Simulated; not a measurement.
TiO$_{2}$ (anatase, I4_1/amd), PBE in a plane-wave PAW code, all energies at zero smearing, with the estimated change up to a 700 eV cutoff added, with one set of potentials and settings (totals compare only within such a set). Cell of 6 atoms (2 Ti, 4 O): -7277.535 eV.

```tsv
element	reference phase	E (eV/atom)
Ti	P6/mmm, 3 atoms in the cell	-2499.6763
O	C2/m, 4 atoms in the cell, spin-polarised	-565.0042
```

Formation energy per atom, worked out: (-7277.535 − 2×(-2499.6763) − 4×(-565.0042))/6 = -3.028 eV/atom (-292 kJ per mol of atoms), at 0 K, without zero-point energy or fitted corrections.

Measured, for comparison: ΔH_f (eV/atom) -3.24 [room temperature; 298 K; as given in arXiv:1811.08952] against -3.03. The calculation is for a static lattice.

The cell was relaxed with PBE under the symmetry of its start. No spin polarisation was allowed. The references are the lowest solids computed at this level, not always the standard phases (solids in place of the gases).

Potentials: the earlier of the program's two PAW sets.
